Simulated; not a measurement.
# SiNH3 (singlet): PBE, r2SCAN, PBE0, B3LYP, wB97M-V, B2PLYP, RPA-PBE over vertical spin and charge gaps, cc-pVTZ

Aim: run SiNH3 (singlet) with these functionals over vertical spin and charge gaps, and hold them against the top wave-function level at the same points.

The runs use an electronic-structure code, Gaussian basis; cc-pVTZ, all electrons in the functionals, frozen cores in the correlation of double hybrids and RPA.

Plan: PBE, r2SCAN, PBE0, B3LYP, wB97M-V, B2PLYP, RPA-PBE, at charge 0, singlet; charge 1, doublet.

4 further runs of the same task are left out: 1 for a known fault of the program, 3 set aside as unsound or not needed.

### 1 What is computed

The geometry is a PBE0/def2-TZVP stationary point (not a proven minimum).

5 atoms, charge 0, spin multiplicity 1.

Atoms are counted from 1 here; the program's logs count them from 0.

Bond lengths: Si1–N2 1.593 Å, Si1–H3 1.490 Å, Si1–H4 1.477 Å, N2–H5 1.012 Å. Angles: N2–Si1–H3 129.4°, N2–Si1–H4 118.1°, H3–Si1–H4 112.5°, Si1–N2–H5 121.2°.

No dispersion term is added; wB97M-V holds VV10 nonlocal correlation. B3LYP takes the VWN-RPA correlation.

The geometry shown and the zero of energy belong to the point charge 0, singlet. The yardstick, UCCSD(T), and other wave-function levels (R restricted, U unrestricted, valence and pair active spaces) come from earlier runs.

### 2 PBE, charge 0, singlet

File in.yaml:

```yaml
crystal:
  periodic: [false, false, false]
  atoms:
    - {symbol: Si, position_ang: [0.000000, -0.029760, 0.504488]}
    - {symbol: N, position_ang: [0.000000, 0.114205, -1.081764]}
    - {symbol: H, position_ang: [0.000000, -1.262006, 1.342706]}
    - {symbol: H, position_ang: [0.000000, 1.204545, 1.315030]}
    - {symbol: H, position_ang: [0.000000, -0.700331, -1.682342]}
basis:
  gaussian: {orbitals: cc-pVTZ}
magnetization: {spin_polarized: true, initial_magnetization: 0}
hamiltonian: {xc: {name: PBE}}
output: {orbitals: {seedname: orbitals}}
```

Command:

```sh
$ dft run in.yaml --threads 1 --pin off --events-out ev --progress --plain --max-ram 3968MiB --backend cpu
```

The log of the run:

```text
Functional definition: PBE
  name "PBE"
  cite "Perdew, Burke & Ernzerhof, Phys. Rev. Lett. 77, 3865 (1996) doi:10.1103/PhysRevLett.77.3865"
  parent pbe
  parameter kappa = 0.804
  parameter beta = 0.06672455060314922
  exchange = pbe_x(kappa = kappa, mu = beta*pi^2/3)
  correlation = pbe_c(beta = beta)
630 factors; their error is unknown
mean field evaluation 1: about -9397.1758 eV, gradient 5.6e1 eV
mean field evaluation 2: about -9279.2345 eV, gradient 1.1e2 eV
mean field evaluation 4: about -9409.7835 eV, gradient 7.2e0 eV
mean field evaluation 8: about -9410.1771 eV, gradient 1.2e-1 eV
mean field evaluation 16: about -9410.1504 eV, gradient 8.1e-5 eV
mean field -9410.15036402 eV, -345.8166474489 hartree, gradient 1.5e-5 eV, S^2 0.000000; 0 other end points of the search recorded, 0 dependent functions left out
reference -9410.15039524 eV, -345.8166485962 hartree; 12, 12 occupied and 94, 94 virtual orbitals, 630 factors
Total energy: -9410.15039524 eV, -345.8166485962 hartree
```

It took 1.5 s on 1 thread of AMD EPYC 7R13, shared host.

From the report: ⟨S²⟩ of the determinant 0.000 (pure singlet: 0.00).

### 3 PBE, charge 1, doublet

in.yaml, as its differences from that of step 2:

```diff
@@ -10,3 +10,4 @@
   gaussian: {orbitals: cc-pVTZ}
-magnetization: {spin_polarized: true, initial_magnetization: 0}
+total_charge: 1
+magnetization: {spin_polarized: true, initial_magnetization: 1}
 hamiltonian: {xc: {name: PBE}}
```

Command:

```sh
$ dft run in.yaml --threads 2 --pin off --events-out ev --progress --plain --max-ram 23808MiB --backend cuda --devices 0, --max-vram 18GiB
```

The log of the run:

```text
Functional definition: PBE
  name "PBE"
  cite "Perdew, Burke & Ernzerhof, Phys. Rev. Lett. 77, 3865 (1996) doi:10.1103/PhysRevLett.77.3865"
  parent pbe
  parameter kappa = 0.804
  parameter beta = 0.06672455060314922
  exchange = pbe_x(kappa = kappa, mu = beta*pi^2/3)
  correlation = pbe_c(beta = beta)
630 factors; their error is unknown
mean field evaluation 1: about -9368.8007 eV, gradient 8.4e1 eV
mean field evaluation 2: about -9175.6933 eV, gradient 1.4e2 eV
mean field evaluation 4: about -9391.5171 eV, gradient 3.7e1 eV
mean field evaluation 8: about -9400.2888 eV, gradient 2.1e-1 eV
mean field evaluation 16: about -9400.2607 eV, gradient 9.3e-4 eV
mean field evaluation 32: about -9399.8717 eV, gradient 4.0e-2 eV
mean field -9400.26072486 eV, -345.4532099132 hartree, gradient 4.6e-6 eV, S^2 0.758257; 4 other end points of the search recorded, 0 dependent functions left out
reference -9400.26075582 eV, -345.4532110507 hartree; 12, 11 occupied and 94, 95 virtual orbitals, 630 factors
Total energy: -9400.26075582 eV, -345.4532110507 hartree
```

It took 2.2 s on 1 × H100 (card shared with other runs) with 2 threads of AMD EPYC 7R13, shared host; peak host memory 0.78 GiB.

From the report: ⟨S²⟩ of the determinant 0.758 (pure doublet: 0.75).

From charge 0, singlet: +9.890 eV.

### 4 r2SCAN, charge 0, singlet

in.yaml, as its differences from that of step 3:

```diff
@@ -10,5 +10,4 @@
   gaussian: {orbitals: cc-pVTZ}
-total_charge: 1
-magnetization: {spin_polarized: true, initial_magnetization: 1}
-hamiltonian: {xc: {name: PBE}}
-output: {orbitals: {seedname: orbitals}}
+magnetization: {spin_polarized: true, initial_magnetization: 0}
+hamiltonian: {xc: {name: r2SCAN}}
+output: {forces: true}
```

Command:

```sh
$ dft run in.yaml --threads 1 --pin off --events-out ev --progress --plain --max-ram 3968MiB --backend cpu
```

The log of the run, cut to the lines that bear on the results:

```text
Functional definition: r2SCAN
  name "r2SCAN"
  cite "Furness, Kaplan, Ning, Perdew & Sun, J. Phys. Chem. Lett. 11, 8208 (2020) doi:10.1021/acs.jpclett.0c02405"
  cite "Furness, Kaplan, Ning, Perdew & Sun, J. Phys. Chem. Lett. 11, 9248 (2020) doi:10.1021/acs.jpclett.0c03077"
  parent r2scan
[...]
630 factors; their error is unknown
[...]
mean field -9414.49283983 eV, -345.9762304914 hartree, gradient 2.0e-5 eV, S^2 0.000000; 1 other end points of the search recorded, 0 dependent functions left out
[...]
reference -9414.49285056 eV, -345.9762308855 hartree; 12, 12 occupied and 94, 94 virtual orbitals, 630 factors
Total energy: -9414.49285056 eV, -345.9762308855 hartree
Atom 0 at     0.000000    -0.029760     0.504488 Å, force    -0.000000    -0.096990     0.411931 eV/Å
Atom 1 at     0.000000     0.114205    -1.081764 Å, force     0.000000     0.155573    -0.482360 eV/Å
Atom 2 at     0.000000    -1.262006     1.342706 Å, force     0.000000    -0.042860     0.061058 eV/Å
Atom 3 at     0.000000     1.204545     1.315030 Å, force    -0.000000     0.036824     0.006836 eV/Å
Atom 4 at     0.000000    -0.700331    -1.682342 Å, force    -0.000000    -0.052547     0.002535 eV/Å
Dipole moment:     0.000000    -0.264845     0.365389 e Å
```

It took 3.5 s on 1 thread of AMD EPYC 7R13, shared host.

From the report: ⟨S²⟩ of the determinant 0.000 (pure singlet: 0.00).

### 5 r2SCAN, charge 1, doublet

in.yaml, as its differences from that of step 4:

```diff
@@ -10,4 +10,4 @@
   gaussian: {orbitals: cc-pVTZ}
-magnetization: {spin_polarized: true, initial_magnetization: 0}
+total_charge: 1
+magnetization: {spin_polarized: true, initial_magnetization: 1}
 hamiltonian: {xc: {name: r2SCAN}}
-output: {forces: true}
```

Command:

```sh
$ dft run in.yaml --threads 2 --pin off --events-out ev --progress --plain --max-ram 23808MiB --backend cuda --devices 0, --max-vram 18GiB
```

The log of the run:

```text
Functional definition: r2SCAN
  name "r2SCAN"
  cite "Furness, Kaplan, Ning, Perdew & Sun, J. Phys. Chem. Lett. 11, 8208 (2020) doi:10.1021/acs.jpclett.0c02405"
  cite "Furness, Kaplan, Ning, Perdew & Sun, J. Phys. Chem. Lett. 11, 9248 (2020) doi:10.1021/acs.jpclett.0c03077"
  parent r2scan
  parameter k0 = 0.174
  parameter k1 = 0.065
  parameter a1 = 4.9479
  exchange = r2scan_x(k0 = k0, k1 = k1, a1 = a1)
  correlation = r2scan_c
630 factors; their error is unknown
mean field evaluation 1: about -9376.7942 eV, gradient 7.8e1 eV
mean field evaluation 2: about -9220.1840 eV, gradient 1.3e2 eV
mean field evaluation 4: about -9397.2817 eV, gradient 3.4e1 eV
mean field evaluation 8: about -9404.7357 eV, gradient 1.3e-1 eV
mean field evaluation 16: about -9404.7090 eV, gradient 7.0e-4 eV
mean field evaluation 32: about -9404.3921 eV, gradient 6.2e-3 eV
mean field -9404.70904802 eV, -345.6166827739 hartree, gradient 2.6e-6 eV, S^2 0.765103; 4 other end points of the search recorded, 0 dependent functions left out
reference -9404.70905881 eV, -345.6166831706 hartree; 12, 11 occupied and 94, 95 virtual orbitals, 630 factors
Total energy: -9404.70905881 eV, -345.6166831706 hartree
```

It took 2.8 s on 1 × H100 (card shared with other runs) with 2 threads of AMD EPYC 7R13, shared host; peak host memory 0.79 GiB.

From the report: ⟨S²⟩ of the determinant 0.765 (pure doublet: 0.75).

From charge 0, singlet: +9.784 eV.

### 6 PBE0, charge 0, singlet

in.yaml, as its differences from that of step 5:

```diff
@@ -10,4 +10,4 @@
   gaussian: {orbitals: cc-pVTZ}
-total_charge: 1
-magnetization: {spin_polarized: true, initial_magnetization: 1}
-hamiltonian: {xc: {name: r2SCAN}}
+magnetization: {spin_polarized: true, initial_magnetization: 0}
+hamiltonian: {xc: {name: PBE0}}
+output: {forces: true, orbitals: {seedname: orbitals}}
```

Command:

```sh
$ dft run in.yaml --threads 1 --pin off --events-out ev --progress --plain --max-ram 3968MiB --backend cpu
```

The log of the run, cut to the lines that bear on the results:

```text
Functional definition: PBE0
  name "PBE0"
  cite "Adamo & Barone, J. Chem. Phys. 110, 6158 (1999) doi:10.1063/1.478522"
  cite "Perdew, Burke & Ernzerhof, Phys. Rev. Lett. 77, 3865 (1996) doi:10.1103/PhysRevLett.77.3865"
  parent pbe
[...]
642 factors; their error is unknown
[...]
mean field -9410.86574923 eV, -345.8429373705 hartree, gradient 8.7e-6 eV, S^2 0.000000; 0 other end points of the search recorded, 0 dependent functions left out
[...]
reference -9410.86577328 eV, -345.8429382540 hartree; 12, 12 occupied and 94, 94 virtual orbitals, 642 factors
Total energy: -9410.86577328 eV, -345.8429382540 hartree
Atom 0 at     0.000000    -0.029760     0.504488 Å, force     0.000000    -0.066075     0.191865 eV/Å
Atom 1 at     0.000000     0.114205    -1.081764 Å, force     0.000000     0.054107    -0.299607 eV/Å
Atom 2 at     0.000000    -1.262006     1.342706 Å, force    -0.000000    -0.035900     0.042807 eV/Å
Atom 3 at     0.000000     1.204545     1.315030 Å, force    -0.000000     0.044538     0.027467 eV/Å
Atom 4 at     0.000000    -0.700331    -1.682342 Å, force    -0.000000     0.003331     0.037468 eV/Å
Dipole moment:     0.000000    -0.272921     0.391772 e Å
```

Run time: 2.1 s. Hardware: 1 thread of AMD EPYC 7R13, shared host.

From the report: ⟨S²⟩ of the determinant 0.000 (pure singlet: 0.00).

### 7 PBE0, charge 1, doublet

in.yaml, as its differences from that of step 6:

```diff
@@ -10,4 +10,5 @@
   gaussian: {orbitals: cc-pVTZ}
-magnetization: {spin_polarized: true, initial_magnetization: 0}
+total_charge: 1
+magnetization: {spin_polarized: true, initial_magnetization: 1}
 hamiltonian: {xc: {name: PBE0}}
-output: {forces: true, orbitals: {seedname: orbitals}}
+output: {orbitals: {seedname: orbitals}}
```

Command:

```sh
$ dft run in.yaml --threads 2 --pin off --events-out ev --progress --plain --max-ram 23808MiB --backend cuda --devices 0, --max-vram 18GiB
```

The log of the run:

```text
Functional definition: PBE0
  name "PBE0"
  cite "Adamo & Barone, J. Chem. Phys. 110, 6158 (1999) doi:10.1063/1.478522"
  cite "Perdew, Burke & Ernzerhof, Phys. Rev. Lett. 77, 3865 (1996) doi:10.1103/PhysRevLett.77.3865"
  parent pbe
  parameter a = 0.25
  parameter kappa = 0.804
  parameter beta = 0.06672455060314922
  exchange = (1 - a)*pbe_x(kappa = kappa, mu = beta*pi^2/3) + a*exact_x
  correlation = pbe_c(beta = beta)
642 factors; their error is unknown
mean field evaluation 1: about -9375.8834 eV, gradient 7.3e1 eV
mean field evaluation 2: about -9256.3255 eV, gradient 1.2e2 eV
mean field evaluation 4: about -9398.2897 eV, gradient 2.1e1 eV
mean field evaluation 8: about -9401.0539 eV, gradient 1.4e-1 eV
mean field evaluation 16: about -9401.0833 eV, gradient 1.4e-3 eV
mean field evaluation 32: about -9400.8499 eV, gradient 5.6e0 eV
mean field -9401.08332464 eV, -345.4834398972 hartree, gradient 2.0e-6 eV, S^2 0.761526; 1 other end points of the search recorded, 0 dependent functions left out
reference -9401.08334799 eV, -345.4834407555 hartree; 12, 11 occupied and 94, 95 virtual orbitals, 642 factors
Total energy: -9401.08334799 eV, -345.4834407555 hartree
```

It took 1.9 s on 1 × H100 (card shared with other runs) with 2 threads of AMD EPYC 7R13, shared host; peak host memory 0.79 GiB.

From the report: ⟨S²⟩ of the determinant 0.762 (pure doublet: 0.75).

From charge 0, singlet: +9.782 eV.

### 8 B3LYP, charge 0, singlet

in.yaml, as its differences from that of step 7:

```diff
@@ -10,5 +10,3 @@
   gaussian: {orbitals: cc-pVTZ}
-total_charge: 1
-magnetization: {spin_polarized: true, initial_magnetization: 1}
-hamiltonian: {xc: {name: PBE0}}
-output: {orbitals: {seedname: orbitals}}
+magnetization: {spin_polarized: true, initial_magnetization: 0}
+hamiltonian: {xc: {name: B3LYP}}
```

Command:

```sh
$ dft run in.yaml --threads 1 --pin off --events-out ev --progress --plain --max-ram 3968MiB --backend cpu
```

The log of the run, cut to the lines that bear on the results:

```text
Functional definition: B3LYP
  name "B3LYP"
  cite "Stephens, Devlin, Chabalowski & Frisch, J. Phys. Chem. 98, 11623 (1994) doi:10.1021/j100096a001"
  cite "Becke, Phys. Rev. A 38, 3098 (1988) doi:10.1103/PhysRevA.38.3098"
  cite "Lee, Yang & Parr, Phys. Rev. B 37, 785 (1988) doi:10.1103/PhysRevB.37.785"
  cite "Vosko, Wilk & Nusair, Can. J. Phys. 58, 1200 (1980) doi:10.1139/p80-159"
[...]
639 factors; their error is unknown
[...]
mean field -9416.78984642 eV, -346.0606439266 hartree, gradient 1.6e-5 eV, S^2 0.000000; 0 other end points of the search recorded, 0 dependent functions left out
reference -9416.79004880 eV, -346.0606513638 hartree; 12, 12 occupied and 94, 94 virtual orbitals, 639 factors
Total energy: -9416.79004880 eV, -346.0606513638 hartree
```

It took 1.8 s on 1 thread of AMD EPYC 7R13, shared host.

From the report: ⟨S²⟩ of the determinant 0.000 (pure singlet: 0.00).

### 9 B3LYP, charge 1, doublet

in.yaml, as its differences from that of step 8:

```diff
@@ -10,3 +10,4 @@
   gaussian: {orbitals: cc-pVTZ}
-magnetization: {spin_polarized: true, initial_magnetization: 0}
+total_charge: 1
+magnetization: {spin_polarized: true, initial_magnetization: 1}
 hamiltonian: {xc: {name: B3LYP}}
```

Command:

```sh
$ dft run in.yaml --threads 2 --pin off --events-out ev --progress --plain --max-ram 23808MiB --backend cuda --devices 0, --max-vram 18GiB
```

The log of the run, cut to the lines that bear on the results:

```text
Functional definition: B3LYP
  name "B3LYP"
  cite "Stephens, Devlin, Chabalowski & Frisch, J. Phys. Chem. 98, 11623 (1994) doi:10.1021/j100096a001"
  cite "Becke, Phys. Rev. A 38, 3098 (1988) doi:10.1103/PhysRevA.38.3098"
  cite "Lee, Yang & Parr, Phys. Rev. B 37, 785 (1988) doi:10.1103/PhysRevB.37.785"
  cite "Vosko, Wilk & Nusair, Can. J. Phys. 58, 1200 (1980) doi:10.1139/p80-159"
[...]
639 factors; their error is unknown
[...]
mean field -9406.91296904 eV, -345.6976753777 hartree, gradient 2.1e-6 eV, S^2 0.759482; 1 other end points of the search recorded, 0 dependent functions left out
reference -9406.91316563 eV, -345.6976826022 hartree; 12, 11 occupied and 94, 95 virtual orbitals, 639 factors
Total energy: -9406.91316563 eV, -345.6976826022 hartree
```

Wall time 2.2 s (1 × H100 (card shared with other runs) with 2 threads of AMD EPYC 7R13, shared host); peak host memory 0.79 GiB.

From the report: ⟨S²⟩ of the determinant 0.759 (pure doublet: 0.75).

From charge 0, singlet: +9.877 eV.

### 10 wB97M-V, charge 0, singlet

in.yaml, as its differences from that of step 9:

```diff
@@ -10,4 +10,4 @@
   gaussian: {orbitals: cc-pVTZ}
-total_charge: 1
-magnetization: {spin_polarized: true, initial_magnetization: 1}
-hamiltonian: {xc: {name: B3LYP}}
+magnetization: {spin_polarized: true, initial_magnetization: 0}
+hamiltonian: {xc: {name: wB97M-V}}
+output: {forces: true, orbitals: {seedname: orbitals}}
```

Command:

```sh
$ dft run in.yaml --threads 1 --pin off --events-out ev --progress --plain --max-ram 3968MiB --backend cpu
```

The log of the run, cut to the lines that bear on the results:

```text
Functional definition: wB97M-V
  name "wB97M-V"
  cite "Mardirossian & Head-Gordon, J. Chem. Phys. 144, 214110 (2016) doi:10.1063/1.4952647"
  cite "Becke, J. Chem. Phys. 107, 8554 (1997) doi:10.1063/1.475007"
  cite "Vydrov & Van Voorhis, J. Chem. Phys. 133, 244103 (2010) doi:10.1063/1.3521275"
  # Of w^i u^j: cxij and so on, Table III.
[...]
  gx(w, u) = 1 - cx + cx01*u + cx10*w
  gss(w, u) = css00 + css04*u^4 + css10*w + css20*w^2 + css43*w^4*u^3
  gos(w, u) = cos00 + cos10*w + (cos20 + cos21*u)*w^2 + (cos60 + cos61*u)*w^6
[...]
      + integral(e_c_pw_mod_opposite_spin*gos(b97_w_opposite, b97_u_opposite)) + vv10(b, c)
639 factors; their error is unknown
142 factors; integrals over basis functions are off by at most 1.8e-5 eV
[...]
mean field -9414.78759746 eV, -345.9870626343 hartree, gradient 2.9e-5 eV, S^2 0.000000; 0 other end points of the search recorded, 0 dependent functions left out
[...]
reference -9414.78763537 eV, -345.9870640276 hartree; 12, 12 occupied and 94, 94 virtual orbitals, 639 factors
Total energy: -9414.78763537 eV, -345.9870640276 hartree
Atom 0 at     0.000000    -0.029760     0.504488 Å, force    -0.000000    -0.016116     0.228291 eV/Å
Atom 1 at     0.000000     0.114205    -1.081764 Å, force     0.000000    -0.000751    -0.128907 eV/Å
Atom 2 at     0.000000    -1.262006     1.342706 Å, force    -0.000000     0.122765    -0.076186 eV/Å
Atom 3 at     0.000000     1.204545     1.315030 Å, force     0.000000    -0.118582    -0.058080 eV/Å
Atom 4 at     0.000000    -0.700331    -1.682342 Å, force    -0.000000     0.012683     0.034883 eV/Å
Dipole moment:     0.000000    -0.280062     0.405398 e Å
```

Wall time 6 s (1 thread of AMD EPYC 7R13, shared host); peak memory 0.29 GiB.

From the report: ⟨S²⟩ of the determinant 0.000 (pure singlet: 0.00).

### 11 wB97M-V, charge 1, doublet

in.yaml, as its differences from that of step 10:

```diff
@@ -10,4 +10,5 @@
   gaussian: {orbitals: cc-pVTZ}
-magnetization: {spin_polarized: true, initial_magnetization: 0}
+total_charge: 1
+magnetization: {spin_polarized: true, initial_magnetization: 1}
 hamiltonian: {xc: {name: wB97M-V}}
-output: {forces: true, orbitals: {seedname: orbitals}}
+output: {orbitals: {seedname: orbitals}}
```

Command:

```sh
$ dft run in.yaml --threads 2 --pin off --events-out ev --progress --plain --max-ram 23808MiB --backend cuda --devices 0, --max-vram 18GiB
```

The log of the run, cut to the lines that bear on the results:

```text
Functional definition: wB97M-V
  name "wB97M-V"
  cite "Mardirossian & Head-Gordon, J. Chem. Phys. 144, 214110 (2016) doi:10.1063/1.4952647"
  cite "Becke, J. Chem. Phys. 107, 8554 (1997) doi:10.1063/1.475007"
  cite "Vydrov & Van Voorhis, J. Chem. Phys. 133, 244103 (2010) doi:10.1063/1.3521275"
  # Of w^i u^j: cxij and so on, Table III.
[...]
  gx(w, u) = 1 - cx + cx01*u + cx10*w
  gss(w, u) = css00 + css04*u^4 + css10*w + css20*w^2 + css43*w^4*u^3
  gos(w, u) = cos00 + cos10*w + (cos20 + cos21*u)*w^2 + (cos60 + cos61*u)*w^6
[...]
      + integral(e_c_pw_mod_opposite_spin*gos(b97_w_opposite, b97_u_opposite)) + vv10(b, c)
639 factors; their error is unknown
142 factors; integrals over basis functions are off by at most 1.8e-5 eV
[...]
mean field -9404.94422968 eV, -345.6253255404 hartree, gradient 9.9e-6 eV, S^2 0.759467; 1 other end points of the search recorded, 0 dependent functions left out
reference -9404.94426674 eV, -345.6253269026 hartree; 12, 11 occupied and 94, 95 virtual orbitals, 639 factors
Total energy: -9404.94426674 eV, -345.6253269026 hartree
```

Wall time 2.8 s (1 × H100 (card shared with other runs) with 2 threads of AMD EPYC 7R13, shared host); peak host memory 0.86 GiB.

From the report: ⟨S²⟩ of the determinant 0.759 (pure doublet: 0.75).

From charge 0, singlet: +9.843 eV.

### 12 B2PLYP, charge 0, singlet

in.yaml, as its differences from that of step 11:

```diff
@@ -10,5 +10,4 @@
   gaussian: {orbitals: cc-pVTZ}
-total_charge: 1
-magnetization: {spin_polarized: true, initial_magnetization: 1}
-hamiltonian: {xc: {name: wB97M-V}}
-output: {orbitals: {seedname: orbitals}}
+magnetization: {spin_polarized: true, initial_magnetization: 0}
+hamiltonian: {xc: {name: B2PLYP}}
+correlation: {electrons: outside_noble_gas}
```

Command:

```sh
$ dft run in.yaml --threads 1 --pin off --events-out ev --progress --plain --max-ram 3968MiB --backend cpu
```

The log of the run, cut to the lines that bear on the results:

```text
Functional definition: B2PLYP
  name "B2PLYP"
  cite "Grimme, J. Chem. Phys. 124, 034108 (2006) doi:10.1063/1.2148954"
  cite "Becke, Phys. Rev. A 38, 3098 (1988) doi:10.1103/PhysRevA.38.3098"
  cite "Lee, Yang & Parr, Phys. Rev. B 37, 785 (1988) doi:10.1103/PhysRevB.37.785"
[...]
612 factors; integrals over basis functions are off by at most 1.4e-3 eV
[...]
mean field -9408.61442488 eV, -345.7602027266 hartree, gradient 3.6e-6 eV, S^2 0.000000; 3 other end points of the search recorded, 0 dependent functions left out
6 core orbitals not correlated: weight in the atoms' cores, before any rotation towards them, 1.000 or more for the frozen orbitals, at most 0.000 for the correlated occupied ones
reference -9408.61455484 eV, -345.7602075024 hartree; 6, 6 occupied and 94, 94 virtual orbitals, 612 factors
second order -11.39664026 eV of doubles, -0.00000000 eV of singles
Total energy: -9411.69164771 eV, -345.8732885797 hartree
```

It took 4.6 s on 1 thread of AMD EPYC 7R13, shared host.

From the report: ⟨S²⟩ of the determinant 0.000 (pure singlet: 0.00).

[end of part 1 of 2]
